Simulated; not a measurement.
According to DFT-PBE with PAW potentials, CoSi in the cubic phase (P2_13; Co on 4a, Si on 4a) relaxes to a = 4.431 Å. Against the elements it lies at -0.60 eV/atom, with no fitted shifts.

Electronic character: metallic (no gap).

Measured, for comparison: ΔH_f (eV/atom) -0.51 [room temperature; 298 K; as given in Amanda Wang, Ryan Kingsbury, Matthew McDermott et al., Scientific Reports (2021), doi:10.1038/s41598-021-94550-5] against -0.60. The calculation is for a static lattice.

Symmetry was held in the PBE relaxation. No spin polarisation was allowed. The references are the lowest solids computed at this level, not always the standard phases.

Potentials: the earlier of the program's two PAW sets.
